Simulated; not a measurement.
# CaCl2 (Pnnm, No. 58)

Method: LDA (PAW).

Numerical settings: plane-wave cutoff 520 eV, 8×6×6 k mesh (along the axes of the cell as run), Fermi–Dirac smearing 0.01 eV, scalar-relativistic PAW data made under PBE.

Cell: relaxed at this level.

```json
{
  "volume_per_atom": "25.63 Å³/atom",
  "bulk_modulus": "29.7 GPa",
  "band_gap": "5.18 eV (direct)"
}
```

Measured, for comparison: band gap 6.9 eV (temperature not stated, no zero-point or thermal correction; as tabulated in Aguado et al. (1999), arXiv:cond-mat/9901145). Computed (rounded) less measured: band gap -1.72 eV.

Note: the volume lies 9 % below that of the published cell; the bulk modulus comes from volumes at which shape and atoms were relaxed.

Computed values are for the static lattice.

The result took very roughly 10 core-minutes.
